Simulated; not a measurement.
**Question.** BaS (rock salt, Fm-3m) is relaxed with the unnamed program at the PBE level (PAW). What lattice parameters of the conventional cell result?

**Answer.** a = 6.429 Å.

**Question.** Is it a metal or does it have a gap at this level?

**Answer.** A gap of 2.23 eV, indirect.

Measured, for comparison: gap (eV) 3.88 [optical gap; below room temperature; 113 K; as given in M J Lucero, T M Henderson, G E Scuseria, Journal of Physics Condensed Matter (2012), arXiv:1111.4515] against 2.23 (no spin–orbit coupling); a (Å) 6.389 [room temperature; as given in M J Lucero, T M Henderson, G E Scuseria, Journal of Physics Condensed Matter (2012), arXiv:1111.4515] against 6.429. The calculation is for a static lattice.

The cell was relaxed with PBE under the symmetry of its start. Spin–orbit coupling is left out wherever it is not named.

Potentials: the later of the program's two PAW sets.
